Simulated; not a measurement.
# Si₂F (quartet): SPW92, PBE, r2SCAN, PBE0, B3LYP over vertical spin and charge gaps and displaced geometries, cc-pVDZ, part 2 of 3

Gaussian basis; cc-pVDZ, all electrons in the functionals. Earlier steps stand in the parts before.

### Step 17. r2SCAN, displaced geometry v1

in.yaml

```yaml
crystal:
  periodic: [false, false, false]
  atoms:
    - {symbol: F, position_ang: [-0.017298, -0.616294, 1.645445]}
    - {symbol: Si, position_ang: [-0.018131, 0.568254, 0.563984]}
    - {symbol: Si, position_ang: [0.029833, -0.151363, -1.677043]}
basis:
  gaussian: {orbitals: cc-pVDZ}
magnetization: {spin_polarized: true, initial_magnetization: 3}
hamiltonian: {xc: {name: r2SCAN}}
output: {forces: true}
```

Started as:

```bash
> dft run in.yaml --threads 1 --pin off --events-out ev --progress --plain --max-ram 2393MiB
```

The program printed:

```text
Functional definition: r2SCAN
  name "r2SCAN"
  cite "Furness, Kaplan, Ning, Perdew & Sun, J. Phys. Chem. Lett. 11, 8208 (2020) doi:10.1021/acs.jpclett.0c02405"
  cite "Furness, Kaplan, Ning, Perdew & Sun, J. Phys. Chem. Lett. 11, 9248 (2020) doi:10.1021/acs.jpclett.0c03077"
  parent r2scan
  parameter k0 = 0.174
  parameter k1 = 0.065
  parameter a1 = 4.9479
  exchange = r2scan_x(k0 = k0, k1 = k1, a1 = a1)
  correlation = r2scan_c
612 factors; their error is unknown
mean field evaluation 1: about -18465.9494 eV, gradient 1.9e1 eV
mean field evaluation 2: about -18459.5599 eV, gradient 4.8e1 eV
mean field evaluation 4: about -18467.0935 eV, gradient 3.3e0 eV
mean field evaluation 8: about -18467.2074 eV, gradient 8.4e-2 eV
mean field evaluation 16: about -18467.2075 eV, gradient 3.2e-5 eV
mean field -18467.20747835 eV, -678.6573573066 hartree, gradient 3.2e-5 eV, S^2 3.755320; 3 other end points of the search recorded, 0 dependent functions left out
the calculation of the forces begins
reference -18467.20748843 eV, -678.6573576769 hartree; 20, 17 occupied and 30, 33 virtual orbitals, 612 factors
Total energy: -18467.20748843 eV, -678.6573576769 hartree
Atom 0 at    -0.017298    -0.616294     1.645445 Å, force     0.003233    -1.494443     1.231113 eV/Å
Atom 1 at    -0.018131     0.568254     0.563984 Å, force    -0.003584     1.553600    -1.266265 eV/Å
Atom 2 at     0.029833    -0.151363    -1.677043 Å, force     0.000350    -0.059157     0.035152 eV/Å
Dipole moment:    -0.003354     0.188254     0.024876 e Å
```

Wall time 8 s (1 thread of AMD EPYC, shared host).

From the report: ⟨S²⟩ of the determinant 3.755 (pure quartet: 3.75).

From charge 0, quartet: +0.3 kcal/mol.

### Step 18. r2SCAN, displaced geometry v2

in.yaml

```yaml
crystal:
  periodic: [false, false, false]
  atoms:
    - {symbol: F, position_ang: [0.094576, -0.600340, 1.615582]}
    - {symbol: Si, position_ang: [-0.070298, 0.608725, 0.556867]}
    - {symbol: Si, position_ang: [0.006322, -0.202626, -1.649726]}
basis:
  gaussian: {orbitals: cc-pVDZ}
magnetization: {spin_polarized: true, initial_magnetization: 3}
hamiltonian: {xc: {name: r2SCAN}}
output: {forces: true}
```

The command is unchanged.

The program printed:

```text
Functional definition: r2SCAN
  name "r2SCAN"
  cite "Furness, Kaplan, Ning, Perdew & Sun, J. Phys. Chem. Lett. 11, 8208 (2020) doi:10.1021/acs.jpclett.0c02405"
  cite "Furness, Kaplan, Ning, Perdew & Sun, J. Phys. Chem. Lett. 11, 9248 (2020) doi:10.1021/acs.jpclett.0c03077"
  parent r2scan
  parameter k0 = 0.174
  parameter k1 = 0.065
  parameter a1 = 4.9479
  exchange = r2scan_x(k0 = k0, k1 = k1, a1 = a1)
  correlation = r2scan_c
612 factors; their error is unknown
mean field evaluation 1: about -18465.9535 eV, gradient 2.0e1 eV
mean field evaluation 2: about -18458.8814 eV, gradient 5.0e1 eV
mean field evaluation 4: about -18467.1049 eV, gradient 3.5e0 eV
mean field evaluation 8: about -18467.2325 eV, gradient 8.7e-2 eV
mean field evaluation 16: about -18467.2326 eV, gradient 8.0e-5 eV
mean field -18467.23256450 eV, -678.6582792056 hartree, gradient 8.0e-5 eV, S^2 3.755344; 0 other end points of the search recorded, 0 dependent functions left out
the calculation of the forces begins
reference -18467.23257457 eV, -678.6582795757 hartree; 20, 17 occupied and 30, 33 virtual orbitals, 612 factors
Total energy: -18467.23257457 eV, -678.6582795757 hartree
Atom 0 at     0.094576    -0.600340     1.615582 Å, force     0.155368    -1.138719     1.004578 eV/Å
Atom 1 at    -0.070298     0.608725     0.556867 Å, force    -0.155581     1.142341    -0.983613 eV/Å
Atom 2 at     0.006322    -0.202626    -1.649726 Å, force     0.000212    -0.003622    -0.020964 eV/Å
Dipole moment:    -0.025353     0.201987     0.011027 e Å
```

Wall time 4.3 s (1 thread of AMD EPYC, shared host).

From the report: ⟨S²⟩ of the determinant 3.755 (pure quartet: 3.75).

From charge 0, quartet: -0.3 kcal/mol.

### Step 19. PBE0, charge 0, quartet

in.yaml

```yaml
crystal:
  periodic: [false, false, false]
  atoms:
    - {symbol: F, position_ang: [0.000000, -0.606197, 1.621189]}
    - {symbol: Si, position_ang: [0.000000, 0.594494, 0.550881]}
    - {symbol: Si, position_ang: [0.000000, -0.184433, -1.647532]}
basis:
  gaussian: {orbitals: cc-pVDZ}
magnetization: {spin_polarized: true, initial_magnetization: 3}
hamiltonian: {xc: {name: PBE0}}
output: {forces: true, orbitals: {seedname: orbitals}}
```

The command is unchanged.

The program printed:

```text
Functional definition: PBE0
  name "PBE0"
  cite "Adamo & Barone, J. Chem. Phys. 110, 6158 (1999) doi:10.1063/1.478522"
  cite "Perdew, Burke & Ernzerhof, Phys. Rev. Lett. 77, 3865 (1996) doi:10.1103/PhysRevLett.77.3865"
  parent pbe
  parameter a = 0.25
  parameter kappa = 0.804
  parameter beta = 0.06672455060314922
  exchange = (1 - a)*pbe_x(kappa = kappa, mu = beta*pi^2/3) + a*exact_x
  correlation = pbe_c(beta = beta)
499 factors; integrals over basis functions are off by at most 8.0e-4 eV
mean field evaluation 1: about -18459.3004 eV, gradient 1.9e1 eV
mean field evaluation 2: about -18456.5741 eV, gradient 3.5e1 eV
mean field evaluation 4: about -18460.5342 eV, gradient 9.8e-1 eV
mean field evaluation 8: about -18460.6244 eV, gradient 2.9e-2 eV
mean field evaluation 16: about -18460.6244 eV, gradient 1.3e-4 eV
mean field -18460.62441871 eV, -678.4154343268 hartree, gradient 3.8e-5 eV, S^2 3.754212; 0 other end points of the search recorded, 0 dependent functions left out
the calculation of the forces begins
reference -18460.62444251 eV, -678.4154352017 hartree; 20, 17 occupied and 30, 33 virtual orbitals, 499 factors
Total energy: -18460.62444251 eV, -678.4154352017 hartree
Atom 0 at     0.000000    -0.606197     1.621189 Å, force     0.000000    -1.288682     1.115455 eV/Å
Atom 1 at     0.000000     0.594494     0.550881 Å, force     0.000000     1.364800    -0.951931 eV/Å
Atom 2 at     0.000000    -0.184433    -1.647532 Å, force    -0.000000    -0.076118    -0.163524 eV/Å
Dipole moment:    -0.000000     0.207635    -0.007312 e Å
```

Run time: 2.9 s. Hardware: 1 thread of AMD EPYC, shared host.

From the report: ⟨S²⟩ of the determinant 3.754 (pure quartet: 3.75).

### Step 20. PBE0, charge 0, doublet

Edit in.yaml of step 19 so:

```diff
@@ -8,4 +8,4 @@
   gaussian: {orbitals: cc-pVDZ}
-magnetization: {spin_polarized: true, initial_magnetization: 3}
+magnetization: {spin_polarized: true, initial_magnetization: 1}
 hamiltonian: {xc: {name: PBE0}}
-output: {forces: true, orbitals: {seedname: orbitals}}
+output: {orbitals: {seedname: orbitals}}
```

Launched as before.

The program printed, cut to the lines that bear on the results:

```text
Functional definition: PBE0
  name "PBE0"
  cite "Adamo & Barone, J. Chem. Phys. 110, 6158 (1999) doi:10.1063/1.478522"
  cite "Perdew, Burke & Ernzerhof, Phys. Rev. Lett. 77, 3865 (1996) doi:10.1103/PhysRevLett.77.3865"
  parent pbe
[...]
499 factors; integrals over basis functions are off by at most 8.0e-4 eV
[...]
mean field -18460.59220310 eV, -678.4142504252 hartree, gradient 2.4e-6 eV, S^2 1.491325; 13 other end points of the search recorded, 0 dependent functions left out
reference -18460.59222534 eV, -678.4142512424 hartree; 19, 18 occupied and 31, 32 virtual orbitals, 499 factors
Total energy: -18460.59222534 eV, -678.4142512424 hartree
```

It took 30 s on 1 thread of AMD EPYC, shared host.

From the report: ⟨S²⟩ of the determinant 1.491 (pure doublet: 0.75). The determinant is far from a pure spin state, so its energy mixes those of several spin states (harmless only where they are near-degenerate, as at dissociation).

From charge 0, quartet: +0.7 kcal/mol.

### Step 21. PBE0, charge 0, sextet

Edit in.yaml of step 20 so:

```diff
@@ -8,4 +8,4 @@
   gaussian: {orbitals: cc-pVDZ}
-magnetization: {spin_polarized: true, initial_magnetization: 1}
+magnetization: {spin_polarized: true, initial_magnetization: 5}
 hamiltonian: {xc: {name: PBE0}}
-output: {orbitals: {seedname: orbitals}}
+output: {forces: true, orbitals: {seedname: orbitals}}
```

The command is unchanged.

The program printed:

```text
Functional definition: PBE0
  name "PBE0"
  cite "Adamo & Barone, J. Chem. Phys. 110, 6158 (1999) doi:10.1063/1.478522"
  cite "Perdew, Burke & Ernzerhof, Phys. Rev. Lett. 77, 3865 (1996) doi:10.1103/PhysRevLett.77.3865"
  parent pbe
  parameter a = 0.25
  parameter kappa = 0.804
  parameter beta = 0.06672455060314922
  exchange = (1 - a)*pbe_x(kappa = kappa, mu = beta*pi^2/3) + a*exact_x
  correlation = pbe_c(beta = beta)
499 factors; integrals over basis functions are off by at most 8.0e-4 eV
mean field evaluation 1: about -18455.7947 eV, gradient 1.5e1 eV
mean field evaluation 2: about -18455.1190 eV, gradient 2.3e1 eV
mean field evaluation 4: about -18456.8544 eV, gradient 7.1e-1 eV
mean field evaluation 8: about -18456.9560 eV, gradient 5.2e-2 eV
mean field evaluation 16: about -18456.9561 eV, gradient 1.7e-4 eV
mean field -18456.95612061 eV, -678.2806268583 hartree, gradient 3.2e-5 eV, S^2 8.751939; 0 other end points of the search recorded, 0 dependent functions left out
the calculation of the forces begins
reference -18456.95614367 eV, -678.2806277058 hartree; 21, 16 occupied and 29, 34 virtual orbitals, 499 factors
Total energy: -18456.95614367 eV, -678.2806277058 hartree
Atom 0 at     0.000000    -0.606197     1.621189 Å, force     0.000000    -1.340807     1.311081 eV/Å
Atom 1 at     0.000000     0.594494     0.550881 Å, force    -0.000000     1.325829    -1.174742 eV/Å
Atom 2 at     0.000000    -0.184433    -1.647532 Å, force     0.000000     0.014979    -0.136339 eV/Å
Dipole moment:    -0.000000     0.210850    -0.167135 e Å
```

Run time: 3.1 s. Hardware: 1 thread of AMD EPYC, shared host.

From the report: ⟨S²⟩ of the determinant 8.752 (pure sextet: 8.75).

From charge 0, quartet: +84.6 kcal/mol.

### Step 22. PBE0, charge 1, triplet

Edit in.yaml of step 21 so:

```diff
@@ -8,3 +8,4 @@
   gaussian: {orbitals: cc-pVDZ}
-magnetization: {spin_polarized: true, initial_magnetization: 5}
+total_charge: 1
+magnetization: {spin_polarized: true, initial_magnetization: 2}
 hamiltonian: {xc: {name: PBE0}}
```

The command is unchanged.

The program printed:

```text
Functional definition: PBE0
  name "PBE0"
  cite "Adamo & Barone, J. Chem. Phys. 110, 6158 (1999) doi:10.1063/1.478522"
  cite "Perdew, Burke & Ernzerhof, Phys. Rev. Lett. 77, 3865 (1996) doi:10.1103/PhysRevLett.77.3865"
  parent pbe
  parameter a = 0.25
  parameter kappa = 0.804
  parameter beta = 0.06672455060314922
  exchange = (1 - a)*pbe_x(kappa = kappa, mu = beta*pi^2/3) + a*exact_x
  correlation = pbe_c(beta = beta)
499 factors; integrals over basis functions are off by at most 8.0e-4 eV
mean field evaluation 1: about -18440.6982 eV, gradient 5.5e1 eV
mean field evaluation 2: about -18163.8708 eV, gradient 1.8e2 eV
mean field evaluation 4: about -18451.8692 eV, gradient 8.5e0 eV
mean field evaluation 8: about -18452.7344 eV, gradient 3.6e-1 eV
mean field evaluation 16: about -18452.7366 eV, gradient 1.1e-3 eV
mean field evaluation 32: about -18451.9688 eV, gradient 3.5e0 eV
mean field -18452.73664267 eV, -678.1255639041 hartree, gradient 3.9e-5 eV, S^2 2.026696; 3 other end points of the search recorded, 0 dependent functions left out
the calculation of the forces begins
reference -18452.73666527 eV, -678.1255647346 hartree; 19, 17 occupied and 31, 33 virtual orbitals, 499 factors
Total energy: -18452.73666527 eV, -678.1255647346 hartree
Atom 0 at     0.000000    -0.606197     1.621189 Å, force     0.000000    -0.284511     0.361503 eV/Å
Atom 1 at     0.000000     0.594494     0.550881 Å, force    -0.000000     0.493319     0.394123 eV/Å
Atom 2 at     0.000000    -0.184433    -1.647532 Å, force    -0.000000    -0.208808    -0.755626 eV/Å
Dipole moment:    -0.000000     0.289398    -0.687894 e Å
```

Wall time 3 s (1 thread of AMD EPYC, shared host).

From the report: ⟨S²⟩ of the determinant 2.027 (pure triplet: 2.00).

From charge 0, quartet: +181.9 kcal/mol.

The fields below are evaluated on a grid from the run's orbitals.

Frontier orbitals at PBE0/cc-pVDZ (alpha spin), with the share of their density that lies nearest to each atom:

```
orbital  energy (eV)             lies on
   HOMO       -12.75  Si3 67 %; Si2 29 %
   LUMO        -9.93  Si3 79 %; Si2 16 %
```

ELF in a plane through or near 3 of the atoms.

Ten even steps from ' ' (0.00) to '@' (0.99):
```
                                                        
                                                        
                                                        
          ........                                      
      ..::==++==--::..              ..                  
    ..++##%%@@%%##++--::        --==++==::              
    ::##@@@@@@##++++++==..    ..++######++::            
  ..==@@@@@@##::..::==++--..  ::##%%%%%%##--..          
  ::**@@@@@@--**%%==..####==::==%%**::**%%++::          
  ::**@@@@%%--**##++..##%%++::::####++##%%++::          
  ::++@@@@@@==--==::::%%##::..  --########--..          
  ..==%%@@@@##......++%%++..**##..--++++==..            
    ..++##%%##--::::==**==::##%%..::--::..              
      ::==++==......::++**::::::::++==..                
        ......      ..==%%##++++%%%%**--..              
                    ..==%%@@@@@@@@@@%%**::              
                    ..--%%@@@@@@@@@@##==..              
                      ::**%%@@@@%%##==::                
                        ..------::..                    
                                                        
```
The map spans 8.8 Å across and 6.6 Å up, centred on the molecule. Atoms in the plane (x, y in Å): F1 (1.5, 0.4), Si2 (0.3, -0.7), Si3 (-1.8, 0.2).

On the surface of density 0.002 e/bohr³ the electrostatic potential runs from 3.26 V near F1 to 7.90 V near Si3.

The spin density lies nearest to Si3 56 %; Si2 39 %.

### Step 23. PBE0, charge 1, quintet

Edit in.yaml of step 22 so:

```diff
@@ -9,4 +9,4 @@
 total_charge: 1
-magnetization: {spin_polarized: true, initial_magnetization: 2}
+magnetization: {spin_polarized: true, initial_magnetization: 4}
 hamiltonian: {xc: {name: PBE0}}
-output: {forces: true, orbitals: {seedname: orbitals}}
+output: {orbitals: {seedname: orbitals}}
```

Same command.

The program printed, cut to the lines that bear on the results:

```text
Functional definition: PBE0
  name "PBE0"
  cite "Adamo & Barone, J. Chem. Phys. 110, 6158 (1999) doi:10.1063/1.478522"
  cite "Perdew, Burke & Ernzerhof, Phys. Rev. Lett. 77, 3865 (1996) doi:10.1103/PhysRevLett.77.3865"
  parent pbe
[...]
499 factors; integrals over basis functions are off by at most 8.0e-4 eV
[...]
mean field -18450.19662560 eV, -678.0322199985 hartree, gradient 7.0e-5 eV, S^2 6.001704; 0 other end points of the search recorded, 0 dependent functions left out
reference -18450.19665019 eV, -678.0322209020 hartree; 20, 16 occupied and 30, 34 virtual orbitals, 499 factors
Total energy: -18450.19665019 eV, -678.0322209020 hartree
```

Wall time 2.4 s (1 thread of AMD EPYC, shared host).

From the report: ⟨S²⟩ of the determinant 6.002 (pure quintet: 6.00).

From charge 0, quartet: +240.5 kcal/mol.

### Step 24. PBE0, displaced geometry v1

in.yaml

```yaml
crystal:
  periodic: [false, false, false]
  atoms:
    - {symbol: F, position_ang: [-0.017298, -0.616294, 1.645445]}
    - {symbol: Si, position_ang: [-0.018131, 0.568254, 0.563984]}
    - {symbol: Si, position_ang: [0.029833, -0.151363, -1.677043]}
basis:
  gaussian: {orbitals: cc-pVDZ}
magnetization: {spin_polarized: true, initial_magnetization: 3}
hamiltonian: {xc: {name: PBE0}}
output: {forces: true, orbitals: {seedname: orbitals}}
```

Same command.

The program printed:

```text
Functional definition: PBE0
  name "PBE0"
  cite "Adamo & Barone, J. Chem. Phys. 110, 6158 (1999) doi:10.1063/1.478522"
  cite "Perdew, Burke & Ernzerhof, Phys. Rev. Lett. 77, 3865 (1996) doi:10.1103/PhysRevLett.77.3865"
  parent pbe
  parameter a = 0.25
  parameter kappa = 0.804
  parameter beta = 0.06672455060314922
  exchange = (1 - a)*pbe_x(kappa = kappa, mu = beta*pi^2/3) + a*exact_x
  correlation = pbe_c(beta = beta)
499 factors; integrals over basis functions are off by at most 8.5e-4 eV
mean field evaluation 1: about -18459.2998 eV, gradient 1.9e1 eV
mean field evaluation 2: about -18456.6368 eV, gradient 3.5e1 eV
mean field evaluation 4: about -18460.5247 eV, gradient 1.0e0 eV
mean field evaluation 8: about -18460.6141 eV, gradient 2.9e-2 eV
mean field evaluation 16: about -18460.6141 eV, gradient 1.5e-4 eV
mean field -18460.61411328 eV, -678.4150556095 hartree, gradient 3.8e-5 eV, S^2 3.754238; 0 other end points of the search recorded, 0 dependent functions left out
the calculation of the forces begins
reference -18460.61413716 eV, -678.4150564870 hartree; 20, 17 occupied and 30, 33 virtual orbitals, 499 factors
Total energy: -18460.61413716 eV, -678.4150564870 hartree
Atom 0 at    -0.017298    -0.616294     1.645445 Å, force     0.003040    -1.429900     1.181222 eV/Å
Atom 1 at    -0.018131     0.568254     0.563984 Å, force    -0.003132     1.481518    -1.224975 eV/Å
Atom 2 at     0.029833    -0.151363    -1.677043 Å, force     0.000092    -0.051618     0.043753 eV/Å
Dipole moment:    -0.003151     0.198869     0.002327 e Å
```

Run time: 3.3 s. Hardware: 1 thread of AMD EPYC, shared host.

From the report: ⟨S²⟩ of the determinant 3.754 (pure quartet: 3.75).

From charge 0, quartet: +0.2 kcal/mol.

### Step 25. PBE0, displaced geometry v2

in.yaml

```yaml
crystal:
  periodic: [false, false, false]
  atoms:
    - {symbol: F, position_ang: [0.094576, -0.600340, 1.615582]}
    - {symbol: Si, position_ang: [-0.070298, 0.608725, 0.556867]}
    - {symbol: Si, position_ang: [0.006322, -0.202626, -1.649726]}
basis:
  gaussian: {orbitals: cc-pVDZ}
magnetization: {spin_polarized: true, initial_magnetization: 3}
hamiltonian: {xc: {name: PBE0}}
output: {forces: true, orbitals: {seedname: orbitals}}
```

Launched as before.

The program printed:

```text
Functional definition: PBE0
  name "PBE0"
  cite "Adamo & Barone, J. Chem. Phys. 110, 6158 (1999) doi:10.1063/1.478522"
  cite "Perdew, Burke & Ernzerhof, Phys. Rev. Lett. 77, 3865 (1996) doi:10.1103/PhysRevLett.77.3865"
  parent pbe
  parameter a = 0.25
  parameter kappa = 0.804
  parameter beta = 0.06672455060314922
  exchange = (1 - a)*pbe_x(kappa = kappa, mu = beta*pi^2/3) + a*exact_x
  correlation = pbe_c(beta = beta)
499 factors; integrals over basis functions are off by at most 8.1e-4 eV
mean field evaluation 1: about -18459.3001 eV, gradient 1.9e1 eV
mean field evaluation 2: about -18456.4271 eV, gradient 3.6e1 eV
mean field evaluation 4: about -18460.5489 eV, gradient 1.0e0 eV
mean field evaluation 8: about -18460.6377 eV, gradient 3.0e-2 eV
mean field evaluation 16: about -18460.6377 eV, gradient 8.8e-5 eV
mean field -18460.63769219 eV, -678.4159221184 hartree, gradient 8.8e-5 eV, S^2 3.754339; 0 other end points of the search recorded, 0 dependent functions left out
the calculation of the forces begins
reference -18460.63771597 eV, -678.4159229921 hartree; 20, 17 occupied and 30, 33 virtual orbitals, 499 factors
Total energy: -18460.63771597 eV, -678.4159229921 hartree
Atom 0 at     0.094576    -0.600340     1.615582 Å, force     0.146442    -1.072865     0.951577 eV/Å
Atom 1 at    -0.070298     0.608725     0.556867 Å, force    -0.146061     1.071063    -0.938400 eV/Å
Atom 2 at     0.006322    -0.202626    -1.649726 Å, force    -0.000381     0.001802    -0.013177 eV/Å
Dipole moment:    -0.027035     0.213305    -0.010770 e Å
```

Run time: 2.7 s. Hardware: 1 thread of AMD EPYC, shared host.

From the report: ⟨S²⟩ of the determinant 3.754 (pure quartet: 3.75).

From charge 0, quartet: -0.3 kcal/mol.

### Step 26. B3LYP, charge 0, quartet

in.yaml

```yaml
crystal:
  periodic: [false, false, false]
  atoms:
    - {symbol: F, position_ang: [0.000000, -0.606197, 1.621189]}
    - {symbol: Si, position_ang: [0.000000, 0.594494, 0.550881]}
    - {symbol: Si, position_ang: [0.000000, -0.184433, -1.647532]}
basis:
  gaussian: {orbitals: cc-pVDZ}
magnetization: {spin_polarized: true, initial_magnetization: 3}
hamiltonian: {xc: {name: B3LYP}}
```

Launched as before.

The program printed, cut to the lines that bear on the results:

```text
Functional definition: B3LYP
  name "B3LYP"
  cite "Stephens, Devlin, Chabalowski & Frisch, J. Phys. Chem. 98, 11623 (1994) doi:10.1021/j100096a001"
  cite "Becke, Phys. Rev. A 38, 3098 (1988) doi:10.1103/PhysRevA.38.3098"
  cite "Lee, Yang & Parr, Phys. Rev. B 37, 785 (1988) doi:10.1103/PhysRevB.37.785"
  cite "Vosko, Wilk & Nusair, Can. J. Phys. 58, 1200 (1980) doi:10.1139/p80-159"
[...]
499 factors; integrals over basis functions are off by at most 8.0e-4 eV
[...]
mean field -18470.68275722 eV, -678.7850714495 hartree, gradient 3.9e-5 eV, S^2 3.752847; 0 other end points of the search recorded, 0 dependent functions left out
reference -18470.68295195 eV, -678.7850786055 hartree; 20, 17 occupied and 30, 33 virtual orbitals, 499 factors
Total energy: -18470.68295195 eV, -678.7850786055 hartree
```

Wall time 2.3 s (1 thread of AMD EPYC, shared host).

From the report: ⟨S²⟩ of the determinant 3.753 (pure quartet: 3.75).

### Step 27. B3LYP, charge 0, doublet

Edit in.yaml of step 26 so:

```diff
@@ -8,3 +8,3 @@
   gaussian: {orbitals: cc-pVDZ}
-magnetization: {spin_polarized: true, initial_magnetization: 3}
+magnetization: {spin_polarized: true, initial_magnetization: 1}
 hamiltonian: {xc: {name: B3LYP}}
```

Same command.

The program printed, cut to the lines that bear on the results:

```text
Functional definition: B3LYP
  name "B3LYP"
  cite "Stephens, Devlin, Chabalowski & Frisch, J. Phys. Chem. 98, 11623 (1994) doi:10.1021/j100096a001"
  cite "Becke, Phys. Rev. A 38, 3098 (1988) doi:10.1103/PhysRevA.38.3098"
  cite "Lee, Yang & Parr, Phys. Rev. B 37, 785 (1988) doi:10.1103/PhysRevB.37.785"
  cite "Vosko, Wilk & Nusair, Can. J. Phys. 58, 1200 (1980) doi:10.1139/p80-159"
[...]
499 factors; integrals over basis functions are off by at most 8.0e-4 eV
[...]
mean field -18470.71526738 eV, -678.7862661758 hartree, gradient 5.4e-6 eV, S^2 1.376653; 16 other end points of the search recorded, 0 dependent functions left out
reference -18470.71545945 eV, -678.7862732342 hartree; 19, 18 occupied and 31, 32 virtual orbitals, 499 factors
Total energy: -18470.71545945 eV, -678.7862732342 hartree
```

Run time: 27 s. Hardware: 1 thread of AMD EPYC, shared host.

From the report: ⟨S²⟩ of the determinant 1.377 (pure doublet: 0.75). The determinant is far from a pure spin state, so its energy mixes those of several spin states (harmless only where they are near-degenerate, as at dissociation).

From charge 0, quartet: -0.7 kcal/mol.

[end of part 2 of 3]
